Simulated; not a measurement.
According to LDA in a plane-wave PAW code, TiOs in the CsCl type structure (Pm-3m) relaxes to a = 3.040 Å. Against the elements it lies at -0.71 eV/atom, with no fitted shifts.

Electronic character: metallic (no gap).

An equation-of-state fit gives a bulk modulus of 280 GPa. The relaxed-ion elastic constants in GPa are C11 = 515, C12 = 163, C44 = 127. The elastic constants imply a Debye temperature near 441 K. The highest mode at Γ lies at 238 cm⁻¹.

Measured, for comparison: ΔH_f (eV/atom) -0.71 [room temperature; 298 K; as given in Amanda Wang, Ryan Kingsbury, Matthew McDermott et al., Scientific Reports (2021), doi:10.1038/s41598-021-94550-5] against -0.71. The calculation is for a static lattice.

The first step of the workflow began from a Materials Project structure, measured or hypothetical; the Crystallography Open Database files this formula in space group No. 221, but the cells were not matched. Its standing as an ambient phase is unchecked. The cell was relaxed with LDA under the symmetry of its start; of distortions, only those at the zone centre were tested. The run is not spin-polarised. As this level gives no gap, shear constants depend on the k-mesh and smearing (Fermi–Dirac, 0.1 eV here). As this level gives no gap, phonon frequencies hold no LO–TO term and depend on the k-mesh and smearing (Fermi–Dirac, 0.1 eV here). The references are the lowest solids computed at this level, not always the standard phases. Scalar-relativistic: spin–orbit coupling is off unless named, which matters more the heavier the elements.

Potentials: the later of the program's two PAW sets.
